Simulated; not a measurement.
# CH2Al (doublet): correlated methods under varied settings

What do other methods and options give for CH2Al (doublet) at this geometry, and how long do they take?

The runs use an electronic-structure code, Gaussian basis; the settings change from run to run.

30 further runs of the same task are left out: 2 for a known fault of the program, 13 that didn't finish, 15 set aside as unsound or not needed.

### Step 1. The system

The geometry is a PBE0/def2-TZVP stationary point (not a proven minimum) of the parent state, kept for this charge and spin.

4 atoms, charge 0, spin multiplicity 2.

Atoms are counted from 1 here; the program's logs count them from 0.

Bond lengths: Al1–C2 1.925 Å, Al1–H3 1.580 Å, Al1–H4 1.580 Å. Angles: C2–Al1–H3 117.7°, C2–Al1–H4 117.7°, H3–Al1–H4 124.6°.

Coordinates:

```xyz
4
charge 0, multiplicity 2
Al    0.0000    0.0000    0.5276
C     0.0000    0.0000   -1.3972
H     0.0000    1.3990    1.2626
H     0.0000   -1.3990    1.2626
```

### Step 2. MP2 on UHF/cc-pVDZ

in.yaml reads:

```yaml
crystal:
  periodic: [false, false, false]
  atoms:
    - {symbol: Al, position_ang: [0.000000, 0.000000, 0.527635]}
    - {symbol: C, position_ang: [0.000000, 0.000000, -1.397228]}
    - {symbol: H, position_ang: [0.000000, 1.398998, 1.262610]}
    - {symbol: H, position_ang: [0.000000, -1.398998, 1.262610]}
basis:
  gaussian: {orbitals: cc-pVDZ}
magnetization: {spin_polarized: true, initial_magnetization: 1}
correlation: {method: mp2, electrons: outside_noble_gas}
accuracy: high
scf: {lower_state_search: light}
output: {forces: true}
```

Started as:

```bash
$ dft run in.yaml --threads 1 --pin off --events-out ev --progress --plain --max-ram 2393MiB
```

Log (excerpt; [...] marks lines left out):

```text
Functional definition: HF
  name "HF"
  cite "Fock, Z. Phys. 61, 126 (1930) doi:10.1007/BF01340294"
  parent pbe
[...]
895 factors; integrals over basis functions are off by at most 3.3e-9 eV
[...]
mean field -7640.29304676 eV, -280.7755906920 hartree, gradient 9.1e-9 eV, S^2 1.571210; 22 other end points of the search recorded, 0 dependent functions left out
6 core orbitals not correlated: weight in the atoms' cores, before any rotation towards them, 1.000 or more for the frozen orbitals, at most 0.000 for the correlated occupied ones
reference -7640.29304676 eV, -280.7755906920 hartree; 5, 4 occupied and 31, 32 virtual orbitals, 895 factors
second order -3.35013631 eV of doubles, -0.00000000 eV of singles
[...]
WARN: the results are in doubt because the forces break the atoms' symmetry
Total energy: -7643.64318308 eV, -280.8987059306 hartree
Atom 0 at     0.000000     0.000000     0.527635 Å, force     0.000000    -0.008772     1.097114 eV/Å
Atom 1 at     0.000000     0.000000    -1.397228 Å, force    -0.000000    -0.007487    -1.142501 eV/Å
Atom 2 at     0.000000     1.398998     1.262610 Å, force     0.000000     0.037284     0.032115 eV/Å
Atom 3 at     0.000000    -1.398998     1.262610 Å, force    -0.000000    -0.021025     0.013272 eV/Å
Dipole moment:    -0.000000     0.010803     0.230036 e Å
In doubt: the forces break the atoms' symmetry
```

Wall time 14 s (1 thread of Intel Xeon at 2.50GHz, shared host).

From the report: ⟨S²⟩ of the determinant 1.571 (pure doublet: 0.75). The determinant is far from a pure spin state, so its energy mixes those of several spin states (harmless only where they are near-degenerate, as at dissociation). Mind the lines of doubt at the end of the log.

### Step 3. CISD/def2-TZVP

in.yaml reads:

```yaml
crystal:
  periodic: [false, false, false]
  atoms:
    - {symbol: Al, position_ang: [0.000000, 0.000000, 0.527635]}
    - {symbol: C, position_ang: [0.000000, 0.000000, -1.397228]}
    - {symbol: H, position_ang: [0.000000, 1.398998, 1.262610]}
    - {symbol: H, position_ang: [0.000000, -1.398998, 1.262610]}
basis:
  gaussian: {orbitals: def2-TZVP}
magnetization: {spin_polarized: false, initial_magnetization: 1}
correlation: {active_space: {ras: {orbitals: [4, 1, 69], electrons: 9, max_holes: 2, max_particles: 2}, fixed_orbitals: true}}
```

Same command.

Log:

```text
Functional definition: HF
  name "HF"
  cite "Fock, Z. Phys. 61, 126 (1930) doi:10.1007/BF01340294"
  parent pbe
  exchange = exact_x
  correlation = 0
525 factors; integrals over basis functions are off by at most 1.5e-3 eV
mean field evaluation 1: about -7639.0554 eV, gradient 1.1e1 eV
mean field evaluation 2: about -7639.0607 eV, gradient 1.1e1 eV
mean field evaluation 4: about -7640.1336 eV, gradient 1.0e0 eV
mean field evaluation 8: about -7640.1418 eV, gradient 8.7e-5 eV
mean field evaluation 16: about -7639.7449 eV, gradient 1.0e-2 eV
mean field evaluation 32: about -7639.7787 eV, gradient 3.5e-1 eV
mean field evaluation 64: about -7640.0402 eV, gradient 2.1e0 eV
mean field -7640.14175199 eV, -280.7700307114 hartree, gradient 1.4e-6 eV, S^2 0.750000; 12 other end points of the search recorded, 0 dependent functions left out
reference -7640.14175199 eV, -280.7700307114 hartree; 11, 10 occupied and 69, 70 virtual orbitals, 525 factors
state -7645.42657157 eV, -280.9642442488 hartree
Total energy: -7645.42657157 eV, -280.9642442488 hartree
```

Wall time 22 s (1 thread of Intel Xeon at 2.50GHz, shared host).

From the report: 55,360 determinants.

### Step 4. MRCISD+Q(3,2)/6-31G

Edit in.yaml of step 3 so:

```diff
@@ -8,4 +8,4 @@
 basis:
-  gaussian: {orbitals: def2-TZVP}
+  gaussian: {orbitals: 6-31G}
 magnetization: {spin_polarized: false, initial_magnetization: 1}
-correlation: {active_space: {ras: {orbitals: [4, 1, 69], electrons: 9, max_holes: 2, max_particles: 2}, fixed_orbitals: true}}
+correlation: {method: fic_mrcisd_q, electrons: outside_noble_gas, active_space: {window: {electrons: 3, orbitals: 2}}}
```

The command is unchanged.

Log (excerpt; [...] marks lines left out):

```text
Functional definition: HF
  name "HF"
  cite "Fock, Z. Phys. 61, 126 (1930) doi:10.1007/BF01340294"
  parent pbe
[...]
329 factors; integrals over basis functions are off by at most 1.5e-4 eV
[...]
mean field -7638.05958839 eV, -280.6935126105 hartree, gradient 6.3e-6 eV, S^2 0.750000; 12 other end points of the search recorded, 0 dependent functions left out
reference -7638.05958839 eV, -280.6935126105 hartree; 11, 10 occupied and 15, 16 virtual orbitals, 329 factors
state -7638.05958839 eV, -280.6935126105 hartree
contracted CI cycle   1: correlation 0.00000000 eV, 0.0000000000 hartree, residual 1.11e1 eV
contracted CI cycle   2: correlation -2.66746350 eV, -0.0980274757 hartree, residual 1.99e0 eV
contracted CI cycle   3: correlation -2.79557468 eV, -0.1027354747 hartree, residual 7.52e-1 eV
contracted CI cycle   4: correlation -2.81327294 eV, -0.1033858735 hartree, residual 3.70e-1 eV
contracted CI cycle   5: correlation -2.81895678 eV, -0.1035947508 hartree, residual 2.48e-1 eV
contracted CI cycle   6: correlation -2.82136745 eV, -0.1036833414 hartree, residual 1.56e-1 eV
contracted CI cycle   7: correlation -2.82238076 eV, -0.1037205797 hartree, residual 9.06e-2 eV
contracted CI cycle   8: correlation -2.82265198 eV, -0.1037305472 hartree, residual 4.15e-2 eV
contracted CI cycle   9: correlation -2.82271560 eV, -0.1037328851 hartree, residual 1.77e-2 eV
contracted CI cycle  10: correlation -2.82272526 eV, -0.1037332399 hartree, residual 6.24e-3 eV
contracted CI cycle  11: correlation -2.82272636 eV, -0.1037332805 hartree, residual 2.32e-3 eV
contracted CI cycle  12: correlation -2.82272653 eV, -0.1037332866 hartree, residual 8.70e-4 eV
state -7638.05958839 eV, -280.6935126105 hartree; corrected -7641.13714439 eV, -280.8066107076 hartree
WARN: 1 active orbitals are nearly empty or full. The corrections depend on them more than the energy does, and are more stable in an active space without them
Total energy: -7641.13714439 eV, -280.8066107076 hartree
```

Run time: 4.1 s. Hardware: 1 thread of Intel Xeon at 2.50GHz, shared host.

From the report: 1 determinant; active occupations 2.00, 1.00. The report marks this result as in doubt.

### Step 5. CCSDT(Q)/6-31G

Edit in.yaml of step 4 so:

```diff
@@ -10,2 +10,4 @@
 magnetization: {spin_polarized: false, initial_magnetization: 1}
-correlation: {method: fic_mrcisd_q, electrons: outside_noble_gas, active_space: {window: {electrons: 3, orbitals: 2}}}
+hamiltonian: {xc: {name: B3LYP}, pseudopotentials: {relativity: scalar}}
+correlation: {method: ccsdt_q, electrons: valence, diis_vectors: 2}
+output: {forces: true}
```

The command is unchanged.

Log (excerpt; [...] marks lines left out):

```text
Functional definition: B3LYP
  name "B3LYP"
  cite "Stephens, Devlin, Chabalowski & Frisch, J. Phys. Chem. 98, 11623 (1994) doi:10.1021/j100096a001"
  cite "Becke, Phys. Rev. A 38, 3098 (1988) doi:10.1103/PhysRevA.38.3098"
  cite "Lee, Yang & Parr, Phys. Rev. B 37, 785 (1988) doi:10.1103/PhysRevB.37.785"
  cite "Vosko, Wilk & Nusair, Can. J. Phys. 58, 1200 (1980) doi:10.1139/p80-159"
[...]
577 factors; integrals over basis functions are off by at most 1.8e-7 eV
[...]
mean field -7670.50938490 eV, -281.8860206372 hartree, gradient 6.5e-6 eV, S^2 0.750000; 4 other end points of the search recorded, 0 dependent functions left out
unrestricted determinant -7649.77396888 eV, -281.1240081534 hartree, S^2 1.5292
6 core orbitals not correlated: weight in the atoms' cores, before any rotation towards them, 1.000 or more for the frozen orbitals, at most 0.000 for the correlated occupied ones
reference -7648.86185973 eV, -281.0904887602 hartree; 5, 4 occupied and 15, 16 virtual orbitals, 577 factors
second order -2.39094974 eV of doubles, -0.22819626 eV of singles
cycle   1  -3.00992474 eV  change   -3.9e-1 eV  update   7.3e-2
[...]
cycle  43  -3.41599522 eV  change    2.1e-8 eV  update   2.1e-7
perturbative correction -0.00514212 eV, -0.0001889694 hartree
[...]
Total energy: -7652.28299707 eV, -281.2162132384 hartree
Relativity: scalar
Atom 0 at     0.000000     0.000000     0.527635 Å, force    -0.000000     0.000000     1.713019 eV/Å
Atom 1 at     0.000000     0.000000    -1.397228 Å, force     0.000000    -0.000000    -2.325584 eV/Å
Atom 2 at     0.000000     1.398998     1.262610 Å, force     0.000000     0.541849     0.306283 eV/Å
Atom 3 at     0.000000    -1.398998     1.262610 Å, force    -0.000000    -0.541849     0.306283 eV/Å
Dipole moment:    -0.000000    -0.000000     0.298137 e Å
```

It took 52 s on 1 thread of Intel Xeon at 2.50GHz, shared host.

From the report: correlation -3.4211 eV; T1 0.018; largest double amplitude 0.12. The orbitals are Kohn-Sham ones, so correlation energy and T1 don't compare with those on Hartree-Fock orbitals.

### Step 6. All runs side by side

Where basis and cores are those of an earlier RCCSDT(Q)/cc-pVDZ run (-7644.7281 eV), and the state is the same kind, the miss against it is given. † marks a result that the program doubts.

| level | correlated | functions | energy (eV) | from RCCSDT(Q) (meV) | time |
| --- | --- | --- | --- | --- | --- |
| MP2 on UHF/cc-pVDZ † | outside noble gas | 42 | -7643.6432 | 1084.9 | 14 s |
| CISD/def2-TZVP | valence | 80 | -7645.4266 |  | 22 s |
| MRCISD+Q(3,2)/6-31G † | outside noble gas | 26 | -7641.1371 |  | 4.1 s |
| CCSDT(Q)/6-31G (on B3LYP orbitals, relativity set) | valence | 26 | -7652.2830 |  | 52 s |

### Step 7. Results

| quantity | value |
| --- | --- |
| runs | 4 |
| quickest | MRCISD+Q(3,2)/6-31G †, 4.1 s |
| slowest | CCSDT(Q)/6-31G (on B3LYP orbitals, relativity set), 52 s |

In words: Total energies in different bases, with other cores or another treatment of relativity can't be set against each other. CCSDT(Q)/6-31G (on B3LYP orbitals, relativity set) took 13 times as long as MRCISD+Q(3,2)/6-31G †; the jobs differ in more than the method.
